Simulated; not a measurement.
Problem. ZrB2 in space group P6/mmm (No. 191; Zr on 1a, B on 2d) is relaxed with LDA (plane waves, PAW). What lattice parameters of the conventional cell result?

Solution. a = 3.133 Å, c = 3.489 Å.

Problem. Is it a metal or does it have a gap at this level?

Solution. No gap at this level.

Measured, for comparison: a (Å) 3.170 [room temperature; as given in Yanhui Zhang, Alessandro Lunghi, Stefano Sanvito, Acta Materialia (2020), arXiv:1911.03307] against 3.133; c (Å) 3.532 [room temperature; as given in Yanhui Zhang, Alessandro Lunghi, Stefano Sanvito, Acta Materialia (2020), arXiv:1911.03307] against 3.489. The calculation is for a static lattice.

Symmetry was held in the LDA relaxation; of distortions, only those at the zone centre were tested. The run is not spin-polarised. Spin–orbit coupling is left out wherever it is not named.

Potentials: the later of the program's two PAW sets.
